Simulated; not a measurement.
In PBE (plane waves, PAW), BN in the zinc blende structure (F-43m) relaxes to a = 3.624 Å. B has 4 nearest neighbours from 1.57 Å (tetrahedral); N has 4 nearest neighbours from 1.57 Å (tetrahedral). Against the elements it lies at -1.17 eV/atom, with no fitted shifts.

It is gapped at this level: 4.46 eV (indirect). The valence maximum lies at Γ and the conduction minimum at X (3 equivalent valleys). Electrons at the band edge weigh 0.30, 0.30, 0.91 mₑ (principal values).

An equation-of-state fit gives a bulk modulus of 371 GPa.

Measured, for comparison: gap (eV) 6.20 [room temperature; 300 K; as given in arXiv:1206.3780] against 4.46; a (Å) 3.593 [static lattice; 0 K; as given in Tamar Goldzak, Xiao Wang, Hong-Zhou Ye et al., The Journal of Chemical Physics (2022), arXiv:2208.04865] against 3.624; B₀ (GPa) 410 [static lattice; 0 K; as given in Daniel Mejia-Rodriguez, S. B. Trickey, Physical review. B. (2018), arXiv:1807.09216] against 371. The calculation is for a static lattice.

Symmetry was held in the PBE relaxation. The references are the lowest solids computed at this level, not always the standard phases (solids in place of the gases).

Potentials: the earlier of the program's two PAW sets.
